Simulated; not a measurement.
**CHAl (singlet): one geometry, many settings at distance Al1–C2 = 2.148 Å**

Aim: run CHAl (singlet) at one geometry under a spread of methods and options, and see what each costs and gives.

The runs use an electronic-structure code, Gaussian basis; the settings change from run to run.

35 further runs of the same task are left out: 7 for a known fault of the program, 22 that didn't finish, 6 set aside as unsound or not needed.

## (1) The geometry

The geometry derives from a PBE0/def2-TZVP stationary point (not a proven minimum). One bond is set to the value named and the two fragments are kept rigid.

3 atoms, charge 0, spin multiplicity 1.

Atoms are counted from 1 here; the program's logs count them from 0.

Bond lengths: Al1–C2 2.148 Å, Al1–H3 1.591 Å. Angles: C2–Al1–H3 180.0°.

As a file:

```mol
CHAl
  3D, bonds by distance, orders not assigned

  3  2  0  0  0  0  0  0  0  0999 V2000
    0.0000    0.0000    0.1856 Al  0  0
    0.0000    0.0000   -1.9624 C   0  0
    0.0000    0.0000    1.7767 H   0  0
  1  2  8  0
  1  3  8  0
M  END
```

## (2) NEVPT4(SD)(4,4)/6-31G

in.yaml reads:

```yaml
crystal:
  periodic: [false, false, false]
  atoms:
    - {symbol: Al, position_ang: [0.000000, 0.000000, 0.185630]}
    - {symbol: C, position_ang: [0.000000, 0.000000, -1.962370]}
    - {symbol: H, position_ang: [0.000000, 0.000000, 1.776741]}
basis:
  gaussian: {orbitals: 6-31G}
correlation: {method: fic_nevpt4_sd, electrons: all, active_space: {window: {electrons: 4, orbitals: 4}}}
```

Launch:

```bash
dft run in.yaml --threads 1 --pin off --events-out ev --progress --plain --max-ram 2393MiB
```

Log:

```text
Functional definition: HF
  name "HF"
  cite "Fock, Z. Phys. 61, 126 (1930) doi:10.1007/BF01340294"
  parent pbe
  exchange = exact_x
  correlation = 0
297 factors; integrals over basis functions are off by at most 1.4e-4 eV
mean field evaluation 1: about -7620.1427 eV, gradient 9.8e0 eV
mean field evaluation 2: about -7620.1437 eV, gradient 9.8e0 eV
mean field evaluation 4: about -7620.6463 eV, gradient 1.9e0 eV
mean field evaluation 8: about -7620.6637 eV, gradient 2.4e-3 eV
mean field evaluation 16: about -7620.6637 eV, gradient 5.0e-2 eV
mean field evaluation 32: about -7592.9404 eV, gradient 4.3e1 eV
mean field evaluation 64: about -7616.4679 eV, gradient 1.2e1 eV
mean field -7620.66371762 eV, -280.0542261512 hartree, gradient 2.1e-6 eV, S^2 0.000000; 6 other end points of the search recorded, 0 dependent functions left out; unrestricted orbitals would lower it
reference -7620.66371762 eV, -280.0542261512 hartree; 10, 10 occupied and 14, 14 virtual orbitals, 297 factors
state -7622.77694814 eV, -280.1318859404 hartree
state -7622.77694814 eV, -280.1318859404 hartree; corrected -7624.86891615 eV, -280.2087643467 hartree
state -7622.17364451 eV, -280.1097149408 hartree
state -7622.17364451 eV, -280.1097149408 hartree; corrected -7624.79708677 eV, -280.2061246657 hartree
state -7622.77694814 eV, -280.1318859404 hartree; corrected -7624.86891615 eV, -280.2087643467 hartree
Total energy: -7624.86891615 eV, -280.2087643467 hartree
```

Wall time 1.2 s (1 thread of Arm Neoverse V2, shared host).

From the report: 20 determinants; active occupations 1.91, 1.83, 0.17, 0.09.

## (3) NEVPT2(2,5)/6-31G

in.yaml: that of step 2 with these lines changed.

```diff
@@ -8,2 +8,2 @@
   gaussian: {orbitals: 6-31G}
-correlation: {method: fic_nevpt4_sd, electrons: all, active_space: {window: {electrons: 4, orbitals: 4}}}
+correlation: {method: sc_nevpt2, electrons: all, active_space: {window: {electrons: 2, orbitals: 5}}}
```

Same command.

Log:

```text
Functional definition: HF
  name "HF"
  cite "Fock, Z. Phys. 61, 126 (1930) doi:10.1007/BF01340294"
  parent pbe
  exchange = exact_x
  correlation = 0
297 factors; integrals over basis functions are off by at most 1.4e-4 eV
mean field evaluation 1: about -7620.1427 eV, gradient 9.8e0 eV
mean field evaluation 2: about -7620.1437 eV, gradient 9.8e0 eV
mean field evaluation 4: about -7620.6463 eV, gradient 1.9e0 eV
mean field evaluation 8: about -7620.6637 eV, gradient 2.4e-3 eV
mean field evaluation 16: about -7620.6637 eV, gradient 5.0e-2 eV
mean field evaluation 32: about -7592.9404 eV, gradient 4.3e1 eV
mean field evaluation 64: about -7616.4679 eV, gradient 1.2e1 eV
mean field -7620.66371762 eV, -280.0542261512 hartree, gradient 2.1e-6 eV, S^2 0.000000; 6 other end points of the search recorded, 0 dependent functions left out; unrestricted orbitals would lower it
reference -7620.66371762 eV, -280.0542261512 hartree; 10, 10 occupied and 14, 14 virtual orbitals, 297 factors
state -7621.84945006 eV, -280.0978010145 hartree
state -7621.84945006 eV, -280.0978010145 hartree; corrected -7624.23894118 eV, -280.1856131934 hartree
Total energy: -7624.23894118 eV, -280.1856131934 hartree
```

Run time: 0.87 s. Hardware: 1 thread of Arm Neoverse V2, shared host.

From the report: 25 determinants; active occupations 0.95, 0.88, 0.09, 0.08, 0.00.

## (4) HF/def2-SVP

in.yaml: that of step 3 with these lines changed.

```diff
@@ -7,3 +7,6 @@
 basis:
-  gaussian: {orbitals: 6-31G}
-correlation: {method: sc_nevpt2, electrons: all, active_space: {window: {electrons: 2, orbitals: 5}}}
+  gaussian: {orbitals: def2-SVP}
+magnetization: {spin_polarized: false}
+hamiltonian: {xc: hf}
+accuracy: high
+output: {forces: true, orbitals: {seedname: orbitals}}
```

Launched as before.

Log, shortened:

```text
Functional definition: HF
  name "HF"
  cite "Fock, Z. Phys. 61, 126 (1930) doi:10.1007/BF01340294"
  parent pbe
[...]
668 factors; integrals over basis functions are off by at most 5.3e-9 eV
[...]
mean field -7618.58726077 eV, -279.9779177694 hartree, gradient 3.1e-8 eV, S^2 0.000000; 0 other end points of the search recorded, 0 dependent functions left out
[...]
reference -7618.58726077 eV, -279.9779177694 hartree; 10, 10 occupied and 27, 27 virtual orbitals, 668 factors
Total energy: -7618.58726077 eV, -279.9779177694 hartree
Atom 0 at     0.000000     0.000000     0.185630 Å, force     0.000000     0.000000    -2.563174 eV/Å
Atom 1 at     0.000000     0.000000    -1.962370 Å, force    -0.000000    -0.000000     2.712153 eV/Å
Atom 2 at     0.000000     0.000000     1.776741 Å, force    -0.000000    -0.000000    -0.148979 eV/Å
Dipole moment:    -0.000000     0.000000     0.855102 e Å
```

Wall time 0.39 s (1 thread of Arm Neoverse V2, shared host).

## (5) BCCD/6-31G*

in.yaml reads:

```yaml
crystal:
  periodic: [false, false, false]
  atoms:
    - {symbol: Al, position_ang: [0.000000, 0.000000, 0.185630]}
    - {symbol: C, position_ang: [0.000000, 0.000000, -1.962370]}
    - {symbol: H, position_ang: [0.000000, 0.000000, 1.776741]}
basis:
  gaussian: {orbitals: "6-31G*"}
magnetization: {spin_polarized: false}
hamiltonian: {xc: {name: PBE}}
correlation: {method: bccd, electrons: outside_noble_gas}
scf: {omitted_lower_state_checks: [cluster_reference]}
output: {forces: true}
```

The command is unchanged.

Log, shortened:

```text
Functional definition: PBE
  name "PBE"
  cite "Perdew, Burke & Ernzerhof, Phys. Rev. Lett. 77, 3865 (1996) doi:10.1103/PhysRevLett.77.3865"
  parent pbe
[...]
341 factors; integrals over basis functions are off by at most 8.8e-4 eV
[...]
mean field -7636.92100614 eV, -280.6516704848 hartree, gradient 1.2e-6 eV, S^2 0.000000; 7 other end points of the search recorded, 0 dependent functions left out; unrestricted orbitals would lower it
6 core orbitals not correlated: weight in the atoms' cores, before any rotation towards them, 1.000 or more for the frozen orbitals, at most 0.000 for the correlated occupied ones
reference -7620.57461852 eV, -280.0509518195 hartree; 4, 4 occupied and 26, 26 virtual orbitals, 341 factors
second order -5.11955955 eV of doubles, -0.36703629 eV of singles
cycle   1  -5.23607856 eV  change    2.4e-1 eV  update   1.5e-1
[...]
cycle  20  -5.75549855 eV  change    5.8e-7 eV  update   4.5e-7
WARN: the results are in doubt because among natural orbitals full CI differs from the method by -0.110 eV
[...]
Total energy: -7626.33011707 eV, -280.2624624901 hartree
Atom 0 at     0.000000     0.000000     0.185630 Å, force    -0.000000    -0.000000    -2.355279 eV/Å
Atom 1 at     0.000000     0.000000    -1.962370 Å, force     0.000000     0.000000     2.197678 eV/Å
Atom 2 at     0.000000     0.000000     1.776741 Å, force    -0.000000    -0.000000     0.157601 eV/Å
Dipole moment:     0.000000    -0.000000     0.426366 e Å
In doubt: among natural orbitals full CI differs from the method by -0.110 eV
Checks for a lower state left out: cluster_reference
```

Wall time 2.9 s (1 thread of Arm Neoverse V2, shared host).

From the report: correlation -5.7555 eV; largest double amplitude 0.18. Mind the lines of doubt at the end of the log.

## (6) All runs side by side

 † marks a result that the program doubts.

| level | correlated | functions | energy (eV) | time |
| --- | --- | --- | --- | --- |
| NEVPT4(SD)(4,4)/6-31G | all | 24 | -7624.8689 | 1.2 s |
| NEVPT2(2,5)/6-31G | all | 24 | -7624.2389 | 0.87 s |
| HF/def2-SVP |  | 37 | -7618.5873 | 0.39 s |
| BCCD/6-31G* (on PBE orbitals) † | outside noble gas | 36 | -7626.3301 | 2.9 s |

## (7) Summary of results

| quantity | value |
| --- | --- |
| runs | 4 |
| quickest | HF/def2-SVP, 0.39 s |
| slowest | BCCD/6-31G* (on PBE orbitals) †, 2.9 s |

What this shows: Total energies in different bases, with other cores or another treatment of relativity can't be set against each other. BCCD/6-31G* (on PBE orbitals) † took 7 times as long as HF/def2-SVP; the jobs differ in more than the method.
